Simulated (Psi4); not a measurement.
# CHP (methylidynephosphane), step by step

Wanted: a geometry optimisation (singlet CHP, B3LYP/6-31G), then the energy (doublet CHP+, UB3LYP/6-31G), then a structure relaxation (doublet CHP+, UB3LYP/6-31G), then a single-point energy (singlet CHP, B3LYP/6-31G) of CHP. 

The calculation is run with Psi4 1.11.

**What was measured.**

NIST CCCBDB quotes, for the gas: dipole moment 0.39 D.

How close the calculation comes is told below.

**1. The system as given**

CHP: 3 atoms, total charge 0, spin state singlet. SMILES: `C#P`. The shape is that of a GFN2-xTB optimisation. The run starts from this shape.

Bond lengths: C1–P2 1.547 Å, C1–H3 1.056 Å. Angles: P2–C1–H3 179.7°.

**2. A geometry optimisation at B3LYP/6-31G (density fitting) (run 1)**

chp.inp

```
memory 1600 mb

molecule {
  0 1
  C     -0.137100     0.059840    -0.066440
  P      1.149220    -0.512680     0.574210
  H     -1.012120     0.452840    -0.507770
  units angstrom
}

set {
  basis     6-31G
  reference rks
}

opt('b3lyp')
print_variables()
```

The run is started by

```console
$ psi4 -n 1 chp.inp chp.out
```

chp.out:

```text
[...]
  Running in cs symmetry.
[...]
  Nuclear repulsion =   36.845191637469398
[...]
  Multiplicity = 1
[...]
  Nalpha       = 11
  Nbeta        = 11
[...]
    Number of basis functions: 24
[...]
   @DF-RKS iter   1:  -379.76377461783039   -1.97236e-01   3.04969e-02 ADIIS/DIIS
[...]
   @DF-RKS iter   7:  -379.95971159763735    0.00000e+00   4.52290e-10 DIIS
[...]
    Orbital Energies [Eh]
    ---------------------
    Doubly Occupied:
       1Ap   -77.088098     2Ap   -10.232397     3Ap    -6.575554
       4Ap    -4.735067     1App   -4.735067     5Ap    -4.734445
       6Ap    -0.733468     7Ap    -0.552827     8Ap    -0.358239
       2App   -0.288851     9Ap    -0.288851
[...]
  @DF-RKS Final Energy:  -379.95971159763735
   => Energetics <=
    Nuclear Repulsion Energy =             36.2455149652139497
    One-Electron Energy =                -595.1112720905169908
    Two-Electron Energy =                 202.2460485582271872
    DFT Exchange-Correlation Energy =     -23.3400030305614727
    Empirical Dispersion Energy =           0.0000000000000000
    VV10 Nonlocal Energy =                  0.0000000000000000
    Total Energy =                       -379.9597115976373516
[...]
 Multipole Moments:
 ------------------------------------------------------------------------------------
     Multipole            Electronic (a.u.)      Nuclear  (a.u.)        Total (a.u.)
 ------------------------------------------------------------------------------------
 L = 1.  Multiply by 2.5417464519 to convert [e a0] to [Debye]
 Dipole X            :         -1.1589997            1.3596952            0.2006955
 Dipole Y            :         -1.7610475            2.0642186            0.3031711
 Dipole Z            :          0.0000000            0.0000000            0.0000000
 Magnitude           :                                                    0.3635814
[...]
  -Total Gradient:
     Atom            X                  Y                   Z
    ------   -----------------  -----------------  -----------------
       1       -0.000094799627     0.000026881760     0.000000000000
       2        0.000065340216     0.000029729426     0.000000000000
       3        0.000021847950    -0.000068452509     0.000000000000
[...]
```

The script printed:

```text
Optimizer: Optimization complete!
```

Wall time 3.6 s (1 thread of Intel Xeon 6975P-C (Granite Rapids), shared host); peak memory 0.26 GiB.

The path in brief:

```
step  energy from the first frame kept (eV)  largest force (eV/Å)
   0                                 0.0000                1.4782
   1                                -0.0243                0.1032
   2                                -0.0244                0.0051
```

After the run. Bond lengths: C1–P2 1.572 Å, C1–H3 1.073 Å. Angles: P2–C1–H3 179.9°.

**3. The doublet cation: the energy at UB3LYP/6-31G (density fitting) (run 2)**

chp.inp

```
memory 1600 mb

molecule {
  1 2
  C     -0.28529195     0.12652283    -0.14137797
  P      2.18368058    -0.97481144     1.09208973
  H     -1.96842188     0.87970153    -0.98596838
  units bohr
}

set basis 6-31G
set reference uks

energy_value, wavefunction = energy("b3lyp", return_wfn=True)
```

The run is started by

```console
$ psi4 -n 1 chp.inp chp.out
```

chp.out:

```text
[...]
  Running in cs symmetry.
[...]
  Nuclear repulsion =   36.245518725210516
[...]
  Multiplicity = 2
[...]
  Nalpha       = 11
  Nbeta        = 10
[...]
    Number of basis functions: 24
[...]
   @DF-UKS iter   1:  -379.50657980202448    2.76131e-02   1.54472e-02 ADIIS/DIIS
[...]
   @DF-UKS iter  10:  -379.56129664675581   -4.29452e-10   6.09308e-08 DIIS
[...]
   @S^2 Observed:                7.520532577E-01
[...]
    Orbital Energies [Eh]
    ---------------------
    Alpha Occupied:
       1Ap   -77.442181     2Ap   -10.564296     3Ap    -6.924858
       4Ap    -5.090900     5Ap    -5.081400     1App   -5.080735
       6Ap    -1.080848     7Ap    -0.849187     8Ap    -0.661721
       9Ap    -0.626992     2App   -0.597281
    Alpha Virtual:
      10Ap    -0.371693     3App   -0.345277    11Ap    -0.169096
      12Ap    -0.104276    13Ap     0.012049    14Ap     0.052057
       4App    0.065285    15Ap     0.132204    16Ap     0.287315
       5App    0.307810    17Ap     0.552441    18Ap     0.582908
      19Ap     0.781927
[...]
  @DF-UKS Final Energy:  -379.56129664675581
   => Energetics <=
    Nuclear Repulsion Energy =             36.2455187252105162
    One-Electron Energy =                -587.8456918136565719
    Two-Electron Energy =                 195.1448245333491514
    DFT Exchange-Correlation Energy =     -23.1059480916589308
    Empirical Dispersion Energy =           0.0000000000000000
    VV10 Nonlocal Energy =                  0.0000000000000000
    Total Energy =                       -379.5612966467558067
[...]
 Multipole Moments:
 ------------------------------------------------------------------------------------
     Multipole            Electronic (a.u.)      Nuclear  (a.u.)        Total (a.u.)
 ------------------------------------------------------------------------------------
 L = 1.  Multiply by 2.5417464519 to convert [e a0] to [Debye]
 Dipole X            :         -1.0013713            1.3597303            0.3583590
 Dipole Y            :         -1.5199652            2.0641948            0.5442296
 Dipole Z            :          0.0000000            0.0000000            0.0000000
 Magnitude           :                                                    0.6516188
[...]
```

Wall time 2.1 s (1 thread of Intel Xeon 6975P-C (Granite Rapids), shared host); peak memory 0.23 GiB.

**4. The doublet cation: a structure relaxation at UB3LYP/6-31G (density fitting) (run 3)**

job.dat

```
memory 1600 mb

molecule geom {
  1 2
  C     -0.150970     0.066953    -0.074814
  P      1.155554    -0.515848     0.577909
  H     -1.041644     0.465518    -0.521752
  symmetry c1
}

set globals {
  basis     6-31G
  reference uks
}

opt('b3lyp')
```

The run is started by

```console
$ psi4 -n 1 job.dat job.out
```

job.out:

```text
[...]
  Running in c1 symmetry.
[...]
  Nuclear repulsion =   36.245518625762841
[...]
  Multiplicity = 2
[...]
  Nalpha       = 11
  Nbeta        = 10
[...]
    Number of basis functions: 24
[...]
   @DF-UKS iter   1:  -379.50657980251401    2.76130e-02   1.26454e-02 ADIIS/DIIS
[...]
   @DF-UKS iter   9:  -379.56672243942302   -3.97904e-13   2.15712e-09 DIIS
[...]
   @S^2 Observed:                7.528600311E-01
[...]
  @DF-UKS Final Energy:  -379.56672243942302
   => Energetics <=
    Nuclear Repulsion Energy =             34.6544612287113978
    One-Electron Energy =                -584.7645639672554125
    Two-Electron Energy =                 193.6092787773984298
    DFT Exchange-Correlation Energy =     -23.0658984782774432
    Empirical Dispersion Energy =           0.0000000000000000
    VV10 Nonlocal Energy =                  0.0000000000000000
    Total Energy =                       -379.5667224394230175
[...]
 Multipole Moments:
 ------------------------------------------------------------------------------------
     Multipole            Electronic (a.u.)      Nuclear  (a.u.)        Total (a.u.)
 ------------------------------------------------------------------------------------
 L = 1.  Multiply by 2.5417464519 to convert [e a0] to [Debye]
 Dipole X            :         -1.0394790            1.4069008            0.3674219
 Dipole Y            :         -1.5781973            2.1359938            0.5577965
 Dipole Z            :          0.0000000           -0.0000000            0.0000000
 Magnitude           :                                                    0.6679339
[...]
  -Total Gradient:
     Atom            X                  Y                   Z
    ------   -----------------  -----------------  -----------------
       1       -0.000168270982    -0.000211813792     0.000000000000
       2        0.000154567695     0.000217379203    -0.000000000000
       3        0.000005368132    -0.000018318136    -0.000000000000
[...]
    Final optimized geometry and variables:
    Molecular point group: c1
    Full point group: Cs
    Geometry (in Angstrom), charge = 1, multiplicity = 2:
    C            0.625918421333     0.950928987378     0.000000000002
    P           -0.282312059026    -0.428855063389    -0.000000000001
    H            1.223670210711     1.857571261708    -0.000000000001
    Psi4 run time: 0:00:05.23
[...]
```

On the terminal:

```text
Optimizer: Optimization complete!
```

It took 6.3 s on 1 thread of Intel Xeon 6975P-C (Granite Rapids), shared host; peak memory 0.26 GiB.

The path in brief:

```
step  energy from the first frame kept (eV)  largest force (eV/Å)
   0                                 0.0000                3.8964
   1                                -0.1453                0.4296
   2                                -0.1476                0.0774
   3                                -0.1476                0.0139
```

After the run. Bond lengths: C1–P2 1.652 Å, C1–H3 1.086 Å. Angles: P2–C1–H3 180.0°.

**5. A single-point energy at B3LYP/6-31G (density fitting) (run 4)**

input.dat

```
memory 1.6 GB

molecule molecule1 {
  0 1
  C     -0.37211542     0.16584803    -0.18568260
  P      2.22081559    -0.99159788     1.11098700
  H     -2.07590194     0.92737554    -1.03924354
  units bohr
}

set {
  basis 6-31G
}

e_tot, wfn = energy('b3lyp', return_wfn=True)
```

The run is started by

```console
$ psi4 -n 1 input.dat output.dat
```

output.dat:

```text
[...]
  Running in cs symmetry.
[...]
  Nuclear repulsion =   34.654451624757023
[...]
  Multiplicity = 1
[...]
  Nalpha       = 11
  Nbeta        = 11
[...]
    Number of basis functions: 24
[...]
   @DF-RKS iter   1:  -379.79000147962086   -3.42706e-01   2.77919e-02 ADIIS/DIIS
[...]
   @DF-RKS iter   8:  -379.95409659784269   -8.94951e-08   8.30988e-07 DIIS
[...]
    Orbital Energies [Eh]
    ---------------------
    Doubly Occupied:
       1Ap   -77.098624     2Ap   -10.246573     3Ap    -6.581676
       4Ap    -4.741499     1App   -4.741499     5Ap    -4.740878
       6Ap    -0.716412     7Ap    -0.554944     8Ap    -0.361698
       2App   -0.279630     9Ap    -0.279630
[...]
  @DF-RKS Final Energy:  -379.95409659784269
   => Energetics <=
    Nuclear Repulsion Energy =             34.6544516247570229
    One-Electron Energy =                -591.9064374768838661
    Two-Electron Energy =                 200.5957323769004574
    DFT Exchange-Correlation Energy =     -23.2978431226163316
    Empirical Dispersion Energy =           0.0000000000000000
    VV10 Nonlocal Energy =                  0.0000000000000000
    Total Energy =                       -379.9540965978426925
[...]
 Multipole Moments:
 ------------------------------------------------------------------------------------
     Multipole            Electronic (a.u.)      Nuclear  (a.u.)        Total (a.u.)
 ------------------------------------------------------------------------------------
 L = 1.  Multiply by 2.5417464519 to convert [e a0] to [Debye]
 Dipole X            :         -1.2010102            1.4068156            0.2058054
 Dipole Y            :         -1.8242154            2.1360500            0.3118346
 Dipole Z            :          0.0000000            0.0000000            0.0000000
 Magnitude           :                                                    0.3736264
[...]
```

Wall time 1.7 s (1 thread of Intel Xeon 6975P-C (Granite Rapids), shared host); peak memory 0.23 GiB.

**6. What came out**

```
                                                               quantity          value
                            run 1, B3LYP/6-31G: total energy at the end  -379.95971 Eh
                                      run 1, B3LYP/6-31G: dipole moment         0.92 D
                                        run 1, B3LYP/6-31G: HOMO energy       -7.86 eV
                                        run 1, B3LYP/6-31G: LUMO energy       -1.40 eV
                                      run 1, B3LYP/6-31G: HOMO–LUMO gap        6.46 eV
                                    doublet cation, run 2: total energy  -379.56130 Eh
              doublet cation, run 2: HOMO energy (highest over α and β)      -15.93 eV
               doublet cation, run 2: LUMO energy (lowest over α and β)      -13.85 eV
                                            doublet cation, run 2: ⟨S²⟩          0.752
                         doublet cation, run 3: total energy at the end  -379.56672 Eh
              doublet cation, run 3: HOMO energy (highest over α and β)      -15.53 eV
               doublet cation, run 3: LUMO energy (lowest over α and β)      -13.50 eV
                                            doublet cation, run 3: ⟨S²⟩          0.753
                                       run 4, B3LYP/6-31G: total energy  -379.95410 Eh
                                      run 4, B3LYP/6-31G: dipole moment         0.95 D
                                        run 4, B3LYP/6-31G: HOMO energy       -7.61 eV
                                        run 4, B3LYP/6-31G: LUMO energy       -1.72 eV
                                      run 4, B3LYP/6-31G: HOMO–LUMO gap        5.89 eV
adiabatic ionisation energy (to the doublet cation, no zero-point term)      10.694 eV
```

**Reading.** The adiabatic ionisation energy (to the doublet cation, no zero-point term) is 10.69 eV (1032 kJ/mol). The optimisation (run 1, B3LYP/6-31G) took 3 steps and changed the energy by -0.024 eV. At B3LYP/6-31G: Experiment gives 0.39 D for the dipole moment (NIST CCCBDB), so the computed value is 0.53 D (137 %) too high. The optimisation (doublet cation, run 3) took 4 steps and changed the energy by -0.148 eV.
